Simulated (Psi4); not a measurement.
**C4H6 (cyclobutene) at B3LYP/6-31G(d) (Cartesian functions)**

Aim: the vertical singlet–triplet gap of C4H6 (cyclobutene) at B3LYP/6-31G* (Cartesian functions), from 2 runs. 

Program for the calculation: Psi4 1.11.

**What was measured.**

NIST CCCBDB quotes, for the gas: dipole moment 0.13 D.

How close the calculation comes is told below.

### 1 The system as given

The species is C4H6 (10 atoms), meant as a singlet with charge 0. SMILES: `C1=CCC1`. The coordinates come from a PBE0-D4/def2-TZVP relaxation.

Bond lengths: C1–C2 1.334 Å, C2–C3 1.508 Å, C1–C4 1.508 Å, C3–C4 1.558 Å, C1–H5 1.084 Å, C2–H6 1.084 Å, C3–H7 1.093 Å, C3–H8 1.094 Å, C4–H9 1.093 Å, C4–H10 1.094 Å. Some angles: C1–C2–C3 94.3°, C2–C1–C4 94.3°, C2–C3–C4 85.7°, C1–C4–C3 85.7°, C1–C2–H6 133.5°, C3–C2–H6 132.2°, C2–C1–H5 133.5°, C4–C1–H5 132.2°, C2–C3–H7 115.8°, C2–C3–H8 115.8°.

### 2 Energy and gradient at B3LYP/6-31G(d) (Cartesian functions)

Contents of calc.py:

```python
import psi4

psi4.set_memory('1600 MB')
psi4.set_num_threads(1)
psi4.core.set_output_file('psi4.out', False)

geom = psi4.geometry("""
0 1
C     -0.62360962     1.90956825    -0.73019017
C     -2.06925011     0.23016864     0.47167564
C      0.02966870    -1.67089584     0.78442531
C      1.71832797     0.29101782    -0.61964120
H     -0.97585457     3.76962567    -1.51348165
H     -4.03928959     0.21070446     1.03368019
H     -0.22449946    -3.46462388    -0.20919268
H      0.59998804    -2.07095086     2.72989836
H      3.28302120     1.04615238     0.49888770
H      2.45853369    -0.34770961    -2.44020334
units bohr
symmetry c1
""")

options = {'basis': '6-31G*', 'puream': False, 'e_convergence': 1e-09, 'd_convergence': 1e-08, 'scf_type': 'pk', 'dft_radial_points': 99, 'dft_spherical_points': 590}
psi4.set_options(options)

result = psi4.gradient("b3lyp", molecule=geom)
print('gradient / Eh bohr^-1')
print(result.np.round(6))
```

Command:

```sh
python calc.py
```

psi4.out:

```text
[...]
  Running in c1 symmetry.
[...]
  Nuclear repulsion =  113.694935762293468
[...]
  Multiplicity = 1
[...]
  Nalpha       = 15
  Nbeta        = 15
[...]
    Number of basis functions: 72
[...]
   @RKS iter   1:  -155.67483049156147   -8.29419e-02   1.01899e-02 ADIIS/DIIS
[...]
   @RKS iter  10:  -155.97293190667358   -2.69722e-11   4.94240e-09 DIIS
[...]
    Orbital Energies [Eh]
    ---------------------
    Doubly Occupied:
       1A    -10.181873     2A    -10.181699     3A    -10.179369
       4A    -10.178498     5A     -0.853890     6A     -0.651866
       7A     -0.639576     8A     -0.510719     9A     -0.495945
      10A     -0.455221    11A     -0.375495    12A     -0.357403
      13A     -0.324252    14A     -0.313977    15A     -0.243726
[...]
  @RKS Final Energy:  -155.97293190667358
   => Energetics <=
    Nuclear Repulsion Energy =            113.6949357622934684
    One-Electron Energy =                -433.5224805508166810
    Two-Electron Energy =                 183.2210554980925394
    DFT Exchange-Correlation Energy =     -19.3664426162429102
    Empirical Dispersion Energy =           0.0000000000000000
    VV10 Nonlocal Energy =                  0.0000000000000000
    Total Energy =                       -155.9729319066735798
[...]
 Multipole Moments:
 ------------------------------------------------------------------------------------
     Multipole            Electronic (a.u.)      Nuclear  (a.u.)        Total (a.u.)
 ------------------------------------------------------------------------------------
 L = 1.  Multiply by 2.5417464519 to convert [e a0] to [Debye]
 Dipole X            :         -1.0760073            1.1099155            0.0339081
 Dipole Y            :          0.8527787           -0.8796648           -0.0268861
 Dipole Z            :         -0.1025739            0.1058212            0.0032473
 Magnitude           :                                                    0.0433955
[...]
  -Total Gradient:
     Atom            X                  Y                   Z
    ------   -----------------  -----------------  -----------------
       1        0.000772918155    -0.006986671735     0.003104013467
       2        0.007258764556     0.000616179272    -0.002339366170
       3        0.000043846398     0.005548644759    -0.002706300201
       4       -0.005724946003    -0.001060603554     0.002165418736
       5        0.000098251200    -0.002047575297     0.000941574671
       6        0.002126724611     0.000292569783    -0.000731419666
       7        0.000060418446     0.002565045217     0.000777911081
       8       -0.000784444982     0.001087769174    -0.002244823917
       9       -0.002364138596    -0.000720602319    -0.000986180272
      10       -0.001487168694     0.000705063820     0.002019194697
[...]
```

Standard output:

```text
gradient / Eh bohr^-1
[[ 7.730e-04 -6.987e-03  3.104e-03]
 [ 7.259e-03  6.160e-04 -2.339e-03]
 [ 4.400e-05  5.549e-03 -2.706e-03]
 [-5.725e-03 -1.061e-03  2.165e-03]
 [ 9.800e-05 -2.048e-03  9.420e-04]
 [ 2.127e-03  2.930e-04 -7.310e-04]
 [ 6.000e-05  2.565e-03  7.780e-04]
 [-7.840e-04  1.088e-03 -2.245e-03]
 [-2.364e-03 -7.210e-04 -9.860e-04]
 [-1.487e-03  7.050e-04  2.019e-03]]
```

Run time: 19 s. Hardware: 1 thread of Intel Xeon Platinum 8488C (Sapphire Rapids), shared host; peak memory 0.83 GiB.

### 3 The triplet: a single-point energy at UB3LYP/6-31G(d) (Cartesian functions)

Contents of job.json:

```json
{
 "schema_name": "qcschema_input",
 "schema_version": 1,
 "molecule": {
  "schema_name": "qcschema_molecule",
  "schema_version": 2,
  "symbols": ["C", "C", "C", "C", "H", "H", "H", "H", "H", "H"],
  "geometry": [-0.62360962, 1.90956825, -0.73019017, -2.06925011, 0.23016864, 0.47167564, 0.0296687, -1.67089584, 0.78442531, 1.71832797, 0.29101782, -0.6196412, -0.97585457, 3.76962567, -1.51348165, -4.03928959, 0.21070446, 1.03368019, -0.22449946, -3.46462388, -0.20919268, 0.59998804, -2.07095086, 2.72989836, 3.2830212, 1.04615238, 0.4988877, 2.45853369, -0.34770961, -2.44020334],
  "molecular_charge": 0,
  "molecular_multiplicity": 3,
  "fix_symmetry": "c1",
  "fix_com": true,
  "fix_orientation": true
 },
 "driver": "energy",
 "model": {
  "method": "b3lyp",
  "basis": "6-31G*"
 },
 "keywords": {
  "reference": "uks",
  "puream": false,
  "e_convergence": 1e-09,
  "d_convergence": 1e-08,
  "scf_type": "pk",
  "dft_radial_points": 99,
  "dft_spherical_points": 590,
  "maxiter": 200,
  "scf_properties": ["MULLIKEN_CHARGES", "DIPOLE", "QUADRUPOLE"]
 }
}
```

Command:

```sh
psi4 --qcschema job.json -n 1 --memory 1600MB
```

stdout:

```text
[...]
  Running in c1 symmetry.
[...]
  Nuclear repulsion =  113.694935762293468
[...]
  Multiplicity = 3
[...]
  Nalpha       = 16
  Nbeta        = 14
[...]
    Number of basis functions: 72
[...]
   @UKS iter   1:  -155.51454865105305    7.73399e-02   1.00531e-02 DIIS/ADIIS
[...]
   @UKS iter  11:  -155.81058237926237   -4.77485e-12   6.50237e-09 DIIS
[...]
   @S^2 Observed:                2.007111564E+00
[...]
  @UKS Final Energy:  -155.81058237926237
   => Energetics <=
    Nuclear Repulsion Energy =            113.6949357622934684
    One-Electron Energy =                -433.2827984533705603
    Two-Electron Energy =                 183.1882870652291899
    DFT Exchange-Correlation Energy =     -19.4110067534144761
    Empirical Dispersion Energy =           0.0000000000000000
    VV10 Nonlocal Energy =                  0.0000000000000000
    Total Energy =                       -155.8105823792623710
[...]
 Multipole Moments:
 ------------------------------------------------------------------------------------
     Multipole            Electronic (a.u.)      Nuclear  (a.u.)        Total (a.u.)
 ------------------------------------------------------------------------------------
 L = 1.  Multiply by 2.5417464519 to convert [e a0] to [Debye]
 Dipole X            :          4.6731222           -4.5672790            0.1058432
 Dipole Y            :         -3.7862456            3.7023514           -0.0838942
 Dipole Z            :          0.4728918           -0.4627939            0.0100979
 Magnitude           :                                                    0.1354363
 L = 2.  Multiply by 1.3450342976 to convert [e a0^2] to [Debye ang]
 Quadrupole XX       :        -98.5458028           80.2464516          -18.2993512
 Quadrupole XY       :          9.4301795           -9.7144228           -0.2842434
[...]
  Mulliken Charges: (a.u.)
   Center  Symbol    Alpha    Beta     Spin     Total
       1     C     3.57496  2.52933  1.04563 -0.10429
       2     C     3.57499  2.52932  1.04566 -0.10431
       3     C     3.11861  3.20040 -0.08179 -0.31901
       4     C     3.11861  3.20041 -0.08180 -0.31901
       5     H     0.41457  0.46643 -0.05186  0.11899
       6     H     0.41457  0.46643 -0.05186  0.11900
       7     H     0.44591  0.40192  0.04398  0.15217
       8     H     0.44593  0.40192  0.04401  0.15215
       9     H     0.44592  0.40192  0.04400  0.15217
      10     H     0.44594  0.40192  0.04403  0.15214
[...]
```

The result, in JSON:

```text
{
 "driver": "energy",
 "model": {
  "method": "b3lyp",
  "basis": "6-31G*"
 },
 "success": true,
 "return_result": -155.81058237926237,
 "properties": {
  "calcinfo_nbasis": 72,
  "calcinfo_nmo": 72,
  "calcinfo_nalpha": 16,
  "calcinfo_nbeta": 14,
  "calcinfo_natom": 10,
  "nuclear_repulsion_energy": 113.69493576229347,
  "return_energy": -155.81058237926237,
  "scf_one_electron_energy": -433.28279845337056,
  "scf_two_electron_energy": 183.1882870652292,
  "scf_xc_energy": -19.411006753414476,
  "scf_dipole_moment": [0.10584316862015175, -0.0838941991717368, 0.01009788749305518],
  "scf_total_energy": -155.81058237926237,
  "scf_iterations": 11
 }
}
```

Wall time 25 s (1 thread of Intel Xeon Platinum 8488C (Sapphire Rapids), shared host); peak memory 0.83 GiB.

### 4 Summary of results

At B3LYP/6-31G* (Cartesian functions):

| quantity | value |
| --- | --- |
| singlet: total energy | -155.97293 Eh |
| singlet: dipole moment | 0.11 D |
| singlet: HOMO energy | -6.63 eV |
| singlet: LUMO energy | 0.79 eV |
| singlet: HOMO–LUMO gap | 7.42 eV |
| singlet: largest force on an atom | 0.395 eV/Å |
| triplet: total energy | -155.81058 Eh |
| triplet: dipole moment | 0.34 D |
| triplet: HOMO energy (highest over α and β) | -2.22 eV |
| triplet: ⟨S²⟩ | 2.007 |
| vertical energy of the triplet above the singlet | 4.418 eV |

In words: At this shape the triplet lies 4.42 eV (102 kcal/mol) above the singlet. The largest force (singlet) is 0.40 eV/Å: the shape isn't a stationary point for this species at this level. At B3LYP/6-31G*: The measured dipole moment is 0.13 D (NIST CCCBDB); the computed value is 0.02 D (15 %) too low.
